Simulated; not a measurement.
# How well does each level of theory give the formation enthalpy of skutterudite CoSb3?

Reference value: -0.17 eV/atom (measured, 298 K, no zero-point or thermal correction; as tabulated in Zhang et al. (2018), doi:10.1038/s41524-018-0065-z).

**Question.** What do LDA, PBE, PBEsol, RPBE, PBE-D4, PBEsol-D3(BJ), rVV10, r²SCAN, r²SCAN-D4, r²SCAN+rVV10, HSE06, PBE0 give, and how far is each from the reference?

**Answer.** 
```tsv
level (code)	value (eV/atom)	difference (eV/atom)
LDA	-0.246	-0.076
PBE	-0.178	-0.008
PBEsol	-0.223	-0.053
RPBE	-0.152	+0.018
PBE-D4	-0.212	-0.042
PBEsol-D3(BJ)	-0.252	-0.082
rVV10	-0.112	+0.058
r²SCAN	-0.149	+0.021
r²SCAN-D4	-0.163	+0.007
r²SCAN+rVV10	-0.159	+0.011
HSE06	-0.163	+0.007
PBE0	-0.180	-0.010
```

Once the reference is moved by up to 0.050 eV/atom (a margin picked here for doubts on the reference and the settings, and for temperature and zero-point motion) and values within 0.010 eV/atom count as equal, the nearest can be r²SCAN-D4 (+0.007 eV/atom), HSE06 (+0.007 eV/atom), PBE (-0.008 eV/atom), PBE0 (-0.010 eV/atom), r²SCAN+rVV10 (+0.011 eV/atom), RPBE (+0.018 eV/atom), r²SCAN (+0.021 eV/atom), PBE-D4 (-0.042 eV/atom), PBEsol (-0.053 eV/atom) or rVV10 (+0.058 eV/atom).

The measured value isn't corrected to a static lattice, so vibrations enter the comparison.  Density-functional levels without +SOC have no spin–orbit coupling, which shifts binding energies of heavy elements. PBE, RPBE: an element that serves as reference has a cell well above its measured volume. Each level is taken at its own relaxed cell. Cutoffs and k meshes differ between the levels. The program's density-functional and Hartree–Fock values are scalar-relativistic unless marked +SOC, with PAW data made under PBE.

Differences are worked out from the printed values.

The program is a code for electronic structure.
